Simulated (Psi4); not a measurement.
CH$_{4}$, charge -1, doublet, at the geometry of the source list (a state made from the parent by changing its charge; the spin is typed, not shown lowest) (a gas-phase anion, which may not be bound at this level); BLYP/cc-pVDZ (Psi4).

Here is a job for Psi4.
```
memory 2 GB

molecule mol {
-1 2
C    -0.000000   -0.000000    0.000000
H    -0.706400   -0.282000   -0.768700
H     0.115100    1.075200    0.007000
H    -0.364700   -0.329700    0.963100
H     0.956000   -0.463500   -0.201400
}

set {
  basis cc-pvdz
  reference uks
}

energy('blyp')
print_variables()
```

It wrote (shortened):

```
   => Loading Basis Set <=

    Name: CC-PVDZ
    Role: ORBITAL
    Keyword: BASIS

         ---------------------------------------------------------
                                   SCF
               by Justin Turney, Rob Parrish, Andy Simmonett
                          and Daniel G. A. Smith
                              UKS Reference
         ---------------------------------------------------------

  ==> Geometry <==

    Molecular point group: c1
    Full point group: C1

    Geometry (in Angstrom), charge = -1, multiplicity = 2:

       Center              X                  Y                   Z               Mass
    ------------   -----------------  -----------------  -----------------  -----------------
         C            0.000000000000     0.000000000000     0.000000000000    12.000000000000
         H           -0.706400000000    -0.282000000000    -0.768700000000     1.007825032230
         H            0.115100000000     1.075200000000     0.007000000000     1.007825032230
         H           -0.364700000000    -0.329700000000     0.963100000000     1.007825032230
         H            0.956000000000    -0.463500000000    -0.201400000000     1.007825032230

  Running in c1 symmetry.

  Rotational constants: A =      5.36444  B =      5.36411  C =      5.36387 [cm^-1]
  Rotational constants: A = 160821.82490  B = 160812.08140  C = 160804.88965 [MHz]
  Nuclear repulsion =   13.542709831428748

  Charge       = -1
  Multiplicity = 2
  Electrons    = 11
  Nalpha       = 6
  Nbeta        = 5

  ==> Algorithm <==

  SCF Algorithm Type is DF.
  DIIS enabled.
  MOM disabled.
  Fractional occupation disabled.
  Guess Type is SAD.
  Energy threshold   = 1.00e-06
  Density threshold  = 1.00e-06
  Integral threshold = 1.00e-12

  ==> Primary Basis <==

  Basis Set: CC-PVDZ
    Blend: CC-PVDZ
    Number of shells: 18
    Number of basis functions: 34
    Number of Cartesian functions: 35
    Spherical Harmonics?: true
    Max angular momentum: 2

  ==> DFT Potential <==

   => LibXC <=

    Version 7.1.2
    S. Lehtola, C. Steigemann, M. J. T. Oliveira, and M. A. L. Marques,  SoftwareX 7, 1–5 (2018) (10.1016/j.softx.2017.11.002)

   => Composite Functional: BLYP <=

    BLYP GGA Exchange-Correlation Functional

    P.J. Stephens et. al., J. Phys. Chem., 98, 11623-11627, 1994
    B. Miehlich et. al., Chem. Phys. Lett., 157(3), 200-206 1989

    Deriv               =              1
    GGA                 =           TRUE
    Meta                =          FALSE

    Exchange Hybrid     =          FALSE
    MP2 Hybrid          =          FALSE

   => Exchange Functionals <=

    1.0000     XC_GGA_X_B88

   => Correlation Functionals <=

    1.0000     XC_GGA_C_LYP

   => LibXC Density Thresholds  <==

    XC_GGA_C_LYP:  1.00E-14
    XC_GGA_X_B88:  1.00E-15

   => Molecular Quadrature <=

    Radial Scheme          =       TREUTLER
    Pruning Scheme         =           NONE
    Nuclear Scheme         =       TREUTLER

    Blocking Scheme        =         OCTREE
    BS radius alpha        =              1
    Pruning alpha          =              1
    Radial Points          =             75
    Spherical Points       =            302
    Total Points           =         109460
    Total Blocks           =            866
    Max Points             =            255
    Max Functions          =             34
    Weights Tolerance      =       1.00E-15

   => Loading Basis Set <=

    Name: (CC-PVDZ AUX)
    Role: JKFIT
    Keyword: DF_BASIS_SCF

  ==> Integral Setup <==

  SCF_SUBTYPE=INCORE selected. In-core MEM_DF algorithm will be used.
  Using in-core AOs.

  ==> MemDFJK: Density-Fitted J/K Matrices <==

    J tasked:                   Yes
    K tasked:                    No
    wK tasked:                   No
    Algorithm:                 Core
    Schwarz Cutoff:           1E-12
    Mask sparsity (%):       0.0000
    Fitting Condition:        1E-10

   => Auxiliary Basis Set <=

  Basis Set: (CC-PVDZ AUX)
[...]
    Spherical Harmonics?: true
    Max angular momentum: 3

  Minimum eigenvalue in the overlap matrix is 2.2775259847E-02.
  Reciprocal condition number of the overlap matrix is 4.6116614874E-03.
    Using symmetric orthogonalization.

  ==> Pre-Iterations <==

  SCF Guess: Superposition of Atomic Densities via on-the-fly atomic UHF (no occupation information).

   -------------------------
    Irrep   Nso     Nmo
   -------------------------
     A         34      34
   -------------------------
    Total      34      34
   -------------------------

  ==> Iterations <==

                           Total Energy        Delta E     RMS |[F,P]|

   @DF-UKS iter SAD:   -40.06951596849586   -4.00695e+01   0.00000e+00
   @DF-UKS iter   1:   -39.92644510350708    1.43071e-01   2.47174e-02 ADIIS/DIIS
   @DF-UKS iter   2:   -39.41867174801322    5.07773e-01   3.30305e-02 ADIIS/DIIS
   @DF-UKS iter   3:   -40.32169011983173   -9.03018e-01   1.33949e-03 ADIIS/DIIS
   @DF-UKS iter   4:   -40.32260003901745   -9.09919e-04   1.43299e-04 ADIIS/DIIS
   @DF-UKS iter   5:   -40.32261951948713   -1.94805e-05   2.29404e-05 DIIS
   @DF-UKS iter   6:   -40.32261991376575   -3.94279e-07   2.43091e-06 DIIS
   @DF-UKS iter   7:   -40.32261992420821   -1.04425e-08   5.24624e-07 DIIS
  Energy and wave function converged.

  ==> Post-Iterations <==

   Electrons on quadrature grid:
      Nalpha   =    5.9999991809 ; deviation = -8.191e-07
      Nbeta    =    4.9999997535 ; deviation = -2.465e-07
      Ntotal   =   10.9999989344 ; deviation = -1.066e-06

   @Spin Contamination Metric:   5.267635067E-04
   @S^2 Expected:                7.500000000E-01
   @S^2 Observed:                7.505267635E-01
   @S   Expected:                5.000000000E-01
   @S   Observed:                5.000000000E-01

    Orbital Energies [Eh]
    ---------------------

    Alpha Occupied:

[...]
    Alpha Virtual:

[...]
      34A      2.634387

    Beta Occupied:

[...]
    Beta Virtual:

[...]
    Final Occupation by Irrep:
              A
    DOCC [     5 ]
    SOCC [     1 ]
    NA   [     6 ]
    NB   [     5 ]

  @DF-UKS Final Energy:   -40.32261992420821

   => Energetics <=

    Nuclear Repulsion Energy =             13.5427098314287484
    One-Electron Energy =                 -82.3729694020574925
    Two-Electron Energy =                  35.5698925491254130
    DFT Exchange-Correlation Energy =      -7.0622529027048841
    Empirical Dispersion Energy =           0.0000000000000000
    VV10 Nonlocal Energy =                  0.0000000000000000
    Total Energy =                        -40.3226199242082117

  UHF NO Occupations:
  HONO-2 :    4  A 1.9999166
  HONO-1 :    5  A 1.9999166
  HONO-0 :    6  A 1.0000000
  LUNO+0 :    7  A 0.0000834
  LUNO+1 :    8  A 0.0000834
  LUNO+2 :    9  A 0.0000834
  LUNO+3 :   10  A 0.0000132

Computation Completed

Properties will be evaluated at   0.000000,   0.000000,   0.000000 [a0]

Properties computed using the SCF density matrix

 Multipole Moments:

 ------------------------------------------------------------------------------------
     Multipole            Electronic (a.u.)      Nuclear  (a.u.)        Total (a.u.)
 ------------------------------------------------------------------------------------

 L = 1.  Multiply by 2.5417464519 to convert [e a0] to [Debye]
 Dipole X            :          0.0000480           -0.0000000            0.0000480
 Dipole Y            :         -0.0000177           -0.0000000           -0.0000177
 Dipole Z            :          0.0001349           -0.0000000            0.0001349
 Magnitude           :                                                    0.0001442

 ------------------------------------------------------------------------------------

  Variable Map:
  ----------------------------------------------------------------------------
[...]
  Array Variable Map:
  ----------------------------------------------------------------------------
[...]
[...]
```
